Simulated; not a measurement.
According to PBE in a plane-wave PAW code, Ta in the bcc (W type) structure (Im-3m) relaxes to a = 3.319 Å.

Electronic character: metallic (no gap).

An equation-of-state fit gives a bulk modulus of 196 GPa. The relaxed-ion elastic constants in GPa are C11 = 265, C12 = 160, C44 = 73.3. The elastic constants imply a Debye temperature near 251 K.

Measured, for comparison: a (Å) 3.299 [static lattice; 0 K; as given in Daniel Mejia-Rodriguez, S. B. Trickey, Physical review. B. (2018), arXiv:1807.09216] against 3.319; B₀ (GPa) 198 [static lattice; 0 K; as given in H. Levämäki, M. P. J. Punkkinen, K. Kokko et al., Physical Review B (2014), arXiv:1402.3671] against 196; C11 (GPa) 266 [0 K or low temperature; 0 K; as given in Rui Wang, Xiaoxiao Ma, Linfeng Zhang et al., Physical Review Materials (2022), arXiv:2209.12322] against 265. The calculation is for a static lattice.

The cell was relaxed with PBE under the symmetry of its start. No spin polarisation was allowed. As this level gives no gap, shear constants depend on the k-mesh and smearing (Fermi–Dirac, 0.1 eV here). Spin–orbit coupling is left out wherever it is not named.

Potentials: the later of the program's two PAW sets.
